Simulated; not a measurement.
Problem. Nb (bcc (W type), Im-3m) is relaxed with PBE (plane waves, PAW). What lattice parameters of the conventional cell result?

Solution. a = 3.309 Å.

Measured, for comparison: a (Å) 3.294 [static lattice; 0 K; as given in Daniel Mejia-Rodriguez, S. B. Trickey, Physical review. B. (2018), arXiv:1807.09216] against 3.309. The calculation is for a static lattice.

Symmetry was held in the PBE relaxation. The run is not spin-polarised.

Potentials: the earlier of the program's two PAW sets.
